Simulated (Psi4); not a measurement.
**C2H5F (SMILES CCF): CAM-B3LYP/aug-cc-pVDZ**

What is the energy change on altering one bond length of C2H5F at CAM-B3LYP/aug-cc-pVDZ? The job is set up through a Python script.

The results are computed with Psi4 1.11.

1 further run of the same task is left out (set aside as unsound or not needed).

**The experiment to reproduce.**

From NIST CCCBDB, for the gas: dipole moment 1.96 D.

How close the calculation comes is told below.

### Step 1. The structure to begin with

C2H5F: 8 atoms, total charge 0, spin state singlet. As SMILES, `CCF`. Geometry: relaxed at PBE0-D4/def2-TZVP.

Bond lengths: C1–C2 1.504 Å, C2–F3 1.386 Å, C1–H4 1.093 Å, C1–H5 1.092 Å, C1–H6 1.091 Å, C2–H7 1.094 Å, C2–H8 1.094 Å. Some angles: C1–C2–F3 110.1°, C1–C2–H7 111.6°, C1–C2–H8 111.6°, F3–C2–H7 107.4°, F3–C2–H8 107.4°, C2–C1–H4 109.9°, C2–C1–H5 110.8°, C2–C1–H6 110.8°, H7–C2–H8 108.6°, H4–C1–H5 108.4°.

### Step 2. Energy and gradient at CAM-B3LYP/aug-cc-pVDZ

run.py reads:

```python
import psi4

psi4.set_memory(1600000000)
psi4.set_num_threads(1)
psi4.core.set_output_file('psi4.out', False)

molecule = psi4.geometry("""
0 1
C     -0.431700     0.566900    -0.264600
C      0.378400    -0.599100     0.230500
F      1.663300    -0.186400     0.546500
H     -1.443900     0.237400    -0.512600
H      0.018600     0.998500    -1.160400
H     -0.500300     1.343000     0.499800
H      0.464000    -1.381500    -0.529800
H     -0.056300    -1.036000     1.134800
symmetry c1
""")

psi4.set_options({
    'basis': 'aug-cc-pVDZ',
    'puream': True,
    'e_convergence': 1e-09,
    'd_convergence': 1e-08,
    'scf_type': 'pk',
    'dft_radial_points': 99,
    'dft_spherical_points': 590,
})

E, wfn = psi4.gradient('cam-b3lyp', return_wfn=True)
print('gradient / Eh bohr^-1')
print(E.np.round(6))
print(f'energy = {wfn.energy():.10f} Eh')
```

On the command line:

```bash
$ python run.py
```

psi4.out:

```text
[...]
  Running in c1 symmetry.
[...]
  Nuclear repulsion =   79.415969119109718
[...]
  Multiplicity = 1
[...]
  Nalpha       = 13
  Nbeta        = 13
[...]
    Number of basis functions: 114
[...]
   @RKS iter   1:  -178.80672982884593   -3.81804e-01   5.52026e-03 ADIIS/DIIS
[...]
   @RKS iter  10:  -179.00882106586531   -4.39400e-11   7.56808e-09 DIIS
[...]
    Orbital Energies [Eh]
    ---------------------
    Doubly Occupied:
       1A    -24.763759     2A    -10.335057     3A    -10.260133
       4A     -1.276085     5A     -0.852482     6A     -0.711556
       7A     -0.573443     8A     -0.573118     9A     -0.527574
      10A     -0.468868    11A     -0.462541    12A     -0.410228
      13A     -0.400344
[...]
  @RKS Final Energy:  -179.00882106586531
   => Energetics <=
    Nuclear Repulsion Energy =             79.4159691191097181
    One-Electron Energy =                -402.1187035365805968
    Two-Electron Energy =                 160.5323064706091145
    DFT Exchange-Correlation Energy =     -16.8383931190035447
    Empirical Dispersion Energy =           0.0000000000000000
    VV10 Nonlocal Energy =                  0.0000000000000000
    Total Energy =                       -179.0088210658653054
[...]
 Multipole Moments:
 ------------------------------------------------------------------------------------
     Multipole            Electronic (a.u.)      Nuclear  (a.u.)        Total (a.u.)
 ------------------------------------------------------------------------------------
 L = 1.  Multiply by 2.5417464519 to convert [e a0] to [Debye]
 Dipole X            :          4.5456650           -5.2858605           -0.7401955
 Dipole Y            :         -0.7716973            0.6205919           -0.1511054
 Dipole Z            :          1.5808974           -1.7809000           -0.2000026
 Magnitude           :                                                    0.7814878
[...]
  -Total Gradient:
     Atom            X                  Y                   Z
    ------   -----------------  -----------------  -----------------
       1       -0.000538693631    -0.000672041517     0.000028155381
       2        0.008609145504     0.002865438405     0.002056468826
       3       -0.009467909381    -0.002955202014    -0.002340911094
       4        0.003271343590     0.001440632738     0.000722996387
       5       -0.001601473361    -0.001372068482     0.003069757729
       6        0.000198794341    -0.002596384241    -0.002727866734
       7       -0.001048200598     0.002196057134     0.002219123824
       8        0.000586993022     0.001106061525    -0.003027186389
[...]
```

The script printed:

```text
gradient / Eh bohr^-1
[[-5.390e-04 -6.720e-04  2.800e-05]
 [ 8.609e-03  2.865e-03  2.056e-03]
 [-9.468e-03 -2.955e-03 -2.341e-03]
 [ 3.271e-03  1.441e-03  7.230e-04]
 [-1.601e-03 -1.372e-03  3.070e-03]
 [ 1.990e-04 -2.596e-03 -2.728e-03]
 [-1.048e-03  2.196e-03  2.219e-03]
 [ 5.870e-04  1.106e-03 -3.027e-03]]
energy = -179.0088210659 Eh
```

It took 34 s on 1 thread of AMD EPYC 9R45 (Zen 5), shared host; peak memory 0.86 GiB.

### Step 3. The distorted shape: the energy at CAM-B3LYP/aug-cc-pVDZ

c2h5f.py reads:

```python
import psi4

psi4.set_memory('1600 MB')
psi4.set_num_threads(1)
psi4.core.set_output_file('c2h5f.out', False)

geom = psi4.geometry("""
0 1
C     -0.656833     0.351117     0.183265
C      0.153267    -0.814883     0.678365
F      1.438167    -0.402183     0.994365
H     -1.669033     0.021617    -0.064735
H      0.018600     0.998500    -1.160400
H     -0.725433     1.127217     0.947665
H      0.238867    -1.597283    -0.081935
H     -0.281433    -1.251783     1.582665
symmetry c1
""")

psi4.set_options({
    'basis': 'aug-cc-pVDZ',
    'reference': 'rks',
    'puream': True,
    'e_convergence': 1e-09,
    'd_convergence': 1e-08,
    'scf_type': 'pk',
    'dft_radial_points': 99,
    'dft_spherical_points': 590,
})

result, w = psi4.energy('cam-b3lyp', return_wfn=True)
print('E =', round(result, 9))
```

On the command line:

```bash
$ python c2h5f.py
```

c2h5f.out:

```text
[...]
  Running in c1 symmetry.
[...]
  Nuclear repulsion =   77.849467928533969
[...]
  Multiplicity = 1
[...]
  Nalpha       = 13
  Nbeta        = 13
[...]
    Number of basis functions: 114
[...]
   @RKS iter   1:  -178.69461403401201   -4.43192e-01   5.66847e-03 DIIS/ADIIS
[...]
   @RKS iter  11:  -178.93390696118638   -2.84217e-12   2.56944e-09 DIIS
[...]
    Orbital Energies [Eh]
    ---------------------
    Doubly Occupied:
       1A    -24.766630     2A    -10.342963     3A    -10.303361
       4A     -1.278950     5A     -0.850584     6A     -0.704024
       7A     -0.577834     8A     -0.571784     9A     -0.529980
      10A     -0.472431    11A     -0.429299    12A     -0.415017
      13A     -0.373810
[...]
  @RKS Final Energy:  -178.93390696118638
   => Energetics <=
    Nuclear Repulsion Energy =             77.8494679285339686
    One-Electron Energy =                -398.9006939899921917
    Two-Electron Energy =                 158.8518333724833553
    DFT Exchange-Correlation Energy =     -16.7345142722115021
    Empirical Dispersion Energy =           0.0000000000000000
    VV10 Nonlocal Energy =                  0.0000000000000000
    Total Energy =                       -178.9339069611863806
[...]
 Multipole Moments:
 ------------------------------------------------------------------------------------
     Multipole            Electronic (a.u.)      Nuclear  (a.u.)        Total (a.u.)
 ------------------------------------------------------------------------------------
 L = 1.  Multiply by 2.5417464519 to convert [e a0] to [Debye]
 Dipole X            :          4.3008817           -5.0924891           -0.7916073
 Dipole Y            :         -1.0732307            0.8059324           -0.2672983
 Dipole Z            :          2.1484154           -2.1655805           -0.0171651
 Magnitude           :                                                    0.8356944
[...]
```

On the terminal:

```text
E = -178.933906961
```

Wall time 26 s (1 thread of AMD EPYC 9R45 (Zen 5), shared host); peak memory 0.86 GiB.

### Step 4. What came out

At CAM-B3LYP/aug-cc-pVDZ:

| quantity | value |
| --- | --- |
| first shape: total energy | -179.00882 Eh |
| first shape: dipole moment | 1.99 D |
| first shape: HOMO energy | -10.89 eV |
| first shape: LUMO energy | 0.34 eV |
| first shape: HOMO–LUMO gap | 11.23 eV |
| first shape: largest force on an atom | 0.524 eV/Å |
| distorted shape: total energy | -178.93391 Eh |
| distorted shape: dipole moment | 2.12 D |
| distorted shape: HOMO energy | -10.17 eV |
| distorted shape: LUMO energy | 0.05 eV |
| distorted shape: HOMO–LUMO gap | 10.22 eV |
| energy change with the C1–H5 bond stretched from 1.092 to 1.637 Å | 2.039 eV |

With the C1–H5 bond stretched from 1.092 to 1.637 Å the energy rises by 2.04 eV (197 kJ/mol). The first shape isn't relaxed at this level, so the change isn't measured from a minimum. The largest force (first shape) is 0.52 eV/Å: the shape isn't a stationary point for this species at this level. Experiment gives 1.96 D for the dipole moment (NIST CCCBDB), so the computed value is 0.03 D (1.3 %) too high.
